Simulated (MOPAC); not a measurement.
Input file for MOPAC: PM6 on CH2O (SMILES C=O).

```
PM6 1SCF PRECISE CHARGE=0 THREADS=1
CH2O

C      0.28655773 1     0.39247349 1     3.17832215 1
O      0.03379114 1    -0.75418403 1     2.92003180 1
H      0.35901802 1     0.74636071 1     4.22501922 1
H      0.45754187 1     1.14271923 1     2.38728970 1
```

Output:

```
*******************************************************************************
 **                                                                           **
 **                              MOPAC v23.2.5                                **
 **                                                                           **
 *******************************************************************************
 ** MOPAC's Digital Object Identifier: https://doi.org/10.5281/zenodo.6511958 **
 **                                                                           **
 ** Please cite the open-source release paper for use of this MOPAC version:  **
 ** J. E. Moussa and J. J. P. Stewart (2026)                                  **
 ** MOPAC: An open-source semiempirical molecular orbital program             **
 ** J. Open Source Softw., 11(119), 8025, https://doi.org/10.21105/joss.08025 **
 *******************************************************************************

                              PM6 CALCULATION RESULTS

 *******************************************************************************
 *  PM6        - The PM6 Hamiltonian to be used
 *
 *
 *
 *                 CHARGE ON SYSTEM = 0
 *
 *
 *
 *  PRECISE    - TIGHTER CRITERIA TO BE USED
 *  1SCF       - DO 1 SCF AND THEN STOP
 *  THREADS=1  - MULTI-THREADING NOT USED
 *  T=         - A TIME OF 172800.0 SECONDS REQUESTED
 *  DUMP=N     - RESTART FILE WRITTEN EVERY 7200.0 SECONDS REQUESTED
 *******************************************************************************
PM6 1SCF PRECISE CHARGE=0 THREADS=1
 CH2O

   ATOM   CHEMICAL          X               Y               Z
  NUMBER   SYMBOL      (ANGSTROMS)     (ANGSTROMS)     (ANGSTROMS)

     1       C          0.28655773  *   0.39247349  *   3.17832215  *
     2       O          0.03379114  *  -0.75418403  *   2.92003180  *
     3       H          0.35901802  *   0.74636071  *   4.22501922  *
     4       H          0.45754187  *   1.14271923  *   2.38728970  *



          CARTESIAN COORDINATES

    NO.       ATOM           X           Y           Z

     1         C          0.2866      0.3925      3.1783
     2         O          0.0338     -0.7542      2.9200
     3         H          0.3590      0.7464      4.2250
     4         H          0.4575      1.1427      2.3873

 General Reference for PM6:
 "Optimization of Parameters for Semiempirical Methods V: Modification of NDDO Approximations
 and Application to 70 Elements", J. J. P. Stewart, J. Mol. Mod., 13, 1173-1213 (2007)
 URL: https://link.springer.com/article/10.1007/s00894-007-0233-4

           Empirical Formula: C H2 O  =     4 atoms



      MOLECULAR POINT GROUP   :   C2v


      RHF CALCULATION, NO. OF DOUBLY OCCUPIED LEVELS = 6


 -------------------------------------------------------------------------------
 PM6 1SCF PRECISE CHARGE=0 THREADS=1
 CH2O



     1SCF WAS SPECIFIED, SO BFGS WAS NOT USED
     SCF FIELD WAS ACHIEVED


                              PM6 CALCULATION
                                                       MOPAC v23.2.5 Linux




          FINAL HEAT OF FORMATION =        -20.57917 KCAL/MOL =     -86.10326 KJ/MOL


          COSMO AREA              =         60.69 SQUARE ANGSTROMS
          COSMO VOLUME            =         42.43 CUBIC ANGSTROMS

          IONIZATION POTENTIAL    =         10.190984 EV
          HOMO LUMO ENERGIES (EV) =        -10.191  0.084
          NO. OF FILLED LEVELS    =          6
          MOLECULAR WEIGHT        =         30.0262         POINT GROUP:  C2v

          MOLECULAR DIMENSIONS (Angstroms)

            Atom       Atom       Distance
            H     4    O     2     2.01535
            H     3    O     2     1.66446
            C     1    H     4     0.00003


          SCF CALCULATIONS        =          1





   ATOM   CHEMICAL          X               Y               Z
  NUMBER   SYMBOL      (ANGSTROMS)     (ANGSTROMS)     (ANGSTROMS)

     1       C          0.28655773  *   0.39247349  *   3.17832215  *
     2       O          0.03379114  *  -0.75418403  *   2.92003180  *
     3       H          0.35901802  *   0.74636071  *   4.22501922  *
     4       H          0.45754187  *   1.14271923  *   2.38728970  *

                             CARTESIAN COORDINATES

   1    C        0.286557730     0.392473490     3.178322150
   2    O        0.033791140    -0.754184030     2.920031800
   3    H        0.359018020     0.746360710     4.225019220
   4    H        0.457541870     1.142719230     2.387289700


           Empirical Formula: C H2 O  =     4 atoms



      MOLECULAR POINT GROUP   :   C2v


                  EIGENVALUES
 -32.18401 -23.46349 -17.22302 -15.07643 -14.85441 -10.19098   0.08407   4.06997
   4.47090   4.73414


              NET ATOMIC CHARGES AND DIPOLE CONTRIBUTIONS

  ATOM NO.   TYPE          CHARGE      No. of ELECS.   s-Pop       p-Pop
    1          C           0.236259        3.7637     1.14688     2.61686
    2          O          -0.423070        6.4231     1.84830     4.57477
    3          H           0.093345        0.9067     0.90666
    4          H           0.093465        0.9065     0.90653
 DIPOLE           X         Y         Z       TOTAL
 POINT-CHG.     0.623     2.826     0.639     2.963
 HYBRID        -0.036    -0.164    -0.039     0.172
 SUM            0.587     2.662     0.600     2.791


          ATOMIC ORBITAL ELECTRON POPULATIONS

     Atom    s        px        py        pz
    1  C   1.14688   0.66867   0.89387   1.05432
    2  O   1.84830   1.34270   1.32817   1.90390
    3  H   0.90666
    4  H   0.90653

 **********************
 *                    *
 * JOB ENDED NORMALLY *
 *                    *
 **********************




 == MOPAC DONE ==
```

The run finished.

Cost: very roughly 0.03 core-seconds.
